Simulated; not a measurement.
**Data sheet: Cr (DFT)**

Cr:
```xyz
2
Lattice="2.8323 0.0000 0.0000 0.0000 2.8323 0.0000 0.0000 0.0000 2.8323" Properties=species:S:1:pos:R:3 pbc="T T T"
Cr     0.0000     0.0000     0.0000
Cr     1.4161     1.4161     1.4161
```
The run is spin-polarised; directions of the spins, atom by atom: ↑ ↓.

Space group Im-3m (No. 229), bcc (W type); conventional cell a = b = c = 2.832 Å, α = β = γ = 90.00°.

Method: the unnamed program at the PBE+D3(BJ) level (PAW). The cell and atoms are relaxed at this level. Other levels are named where they apply.

Cell and energy:

```
Property              Value
---------------  ----------
Volume per atom    11.36 Å³
Density          7.60 g/cm³
```

Electronic structure:

```
Item                                                                         Value
------------------------------------  --------------------------------------------
Electronic character                                             metallic (no gap)
Density of states at the Fermi level  0.33 states/eV per atom (mean over ±0.08 eV)
```

Magnetism:

```
Quantity                    Value
--------------  -----------------
Magnetic order  antiferromagnetic
Net moment       0.00 μB per atom
```

Mechanics:

```
Property                                                                      Result
--------------------------------------------  --------------------------------------
Mechanical stability                          stable (all eigenvalues of C positive)
Hill bulk and shear moduli                                           205 and 134 GPa
Young's modulus                                                              330 GPa
Poisson's ratio                                                                 0.23
Debye temperature from the elastic constants                                   616 K
```

Measured values beside these (the calculation is for a static lattice, so differences also hold thermal and zero-point effects unless the basis says static lattice):

| quantity | measured | PBE+D3(BJ) | basis and source |
|---|---|---|---|
| a (Å) | 2.877 | 2.832 | static lattice; 0 K; corrected for temperature and zero-point phonon effects; as given in H. Levämäki, M. P. J. Punkkinen, K. Kokko et al., Physical Review B (2014), arXiv:1402.3671 |

The cell was relaxed with PBE+D3(BJ) under the symmetry of its start, as lowered by the spin order. Spin order of the final state: antiferromagnetic, chosen from 3 collinear starts compared on coarse meshes (ties went to the first, and starts can fall back to one state), not a proven ground state. Textbook magnetic order: a spin-density-wave antiferromagnet. The pairwise dispersion correction was not fitted to metals. As this level gives no gap, shear constants depend on the k-mesh and smearing (Fermi–Dirac, 0.1 eV here). Point labels and valley counts follow the cell and symmetry of the run, lower than the named group. On the denser mesh and wider smearing of the elastic run this cell carries a stress of 0.7 GPa.

Potentials: the later of the program's two PAW sets.
